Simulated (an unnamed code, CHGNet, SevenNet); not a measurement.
**How well does each level of theory give the elastic constant C33 of 1T (CdI2-type) TiSe₂ (undistorted form, which takes a superstructure on cooling)?**

Reference value: 39 ± 3 GPa (measured, temperature not stated, no zero-point or thermal correction, our sources range from 39.0 to 45.6; as tabulated in Björkman et al. (2012), arXiv:1206.3542).

```
level (code)         value (GPa)  cell (Å³/atom)
-------------------  -----------  --------------
CHGNet 0.3.0                6.10           26.32
SevenNet-0                  12.2           24.54
SevenNet-l3i5               10.8           23.80
LDA (unnamed code)                59.9           19.81
PBE (unnamed code)                 ___           24.33
PBEsol (unnamed code)             37.1           20.74
PBE-D3(BJ) (unnamed code)          ___           20.54
PBE-D4 (unnamed code)             43.8           21.08
```

Task: Fill in the missing entries.

Result: 
- PBE (unnamed code), value (GPa): 4.23
- PBE-D3(BJ) (unnamed code), value (GPa): 54.0

Differences against the reference: CHGNet 0.3.0 -84 %, SevenNet-0 -69 %, SevenNet-l3i5 -72 %, LDA +54 %, PBE -89 %, PBEsol -4.9 %, PBE-D3(BJ) +38 %, PBE-D4 +12.3 %.

The levels aren't ranked against this reference (sources at odds).

The measured value isn't corrected to a static lattice, so vibrations enter the comparison. A static lattice is as a rule stiffer than a warm one, by over a tenth in soft solids.  CHGNet 0.3.0, SevenNet-0, SevenNet-l3i5: the layers lie far apart, as they do under PBE; the training data are PBE and PBE+U, without a dispersion term. LDA: LDA has no dispersion term either, though it tends to give short spacings of layers, chains or molecules. PBE, PBEsol: the cell comes from a level without a dispersion term, which matters for the spacing of layers, chains or molecules. PBE-D3(BJ), PBE-D4: the dispersion coefficients are held fixed in the derivatives. Each level is taken at its own relaxed cell. The unnamed code's density-functional and Hartree–Fock values are scalar-relativistic unless marked +SOC, with PAW data made under PBE.

Machine-learned potentials (CHGNet 0.3.0, SevenNet-0, SevenNet-l3i5) are trained on DFT data: a solid inside that data is no test of them.

Differences are worked out from the printed values.
